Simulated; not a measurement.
Cubic perovskite SrTiO3 (cubic form, which distorts at low temperature) was calculated with HSE06 (plane waves, PAW).

Settings: plane-wave cutoff 460 eV, 6×6×6 k mesh, Fermi–Dirac smearing 0.01 eV, no spin polarisation, scalar-relativistic PAW data made under PBE.

The cell is scaled about its equilibrium volume:

```
V (Å³/atom)  P (GPa)  direct gap at Γ (eV)  smallest gap on the k mesh (eV)
-----------  -------  --------------------  -------------------------------
11.205         11.49                 3.825                            3.489
11.500          5.54                 3.781                            3.427
11.795          0.33                 3.733                            3.365
11.955         -2.23                 3.705                            3.331
12.090         -4.23                 3.682                            3.302
12.385         -8.23                 3.629                            3.240
```

The fundamental gap (3.36 eV at the equilibrium volume, on the SCF mesh) lies elsewhere than Γ–Γ.

Measured, for comparison: band gap 3.59 eV (zero-point renormalisation of 336 meV (experimental, the table's column) added back, indirect; as tabulated in Miglio et al. (2020), arXiv:2011.12765).

Note: the relaxation could not lower the start's symmetry, so the cell can be a saddle point above a distorted one.

Spin–orbit coupling is not included.

The program is a quantum-chemistry and plane-wave code.
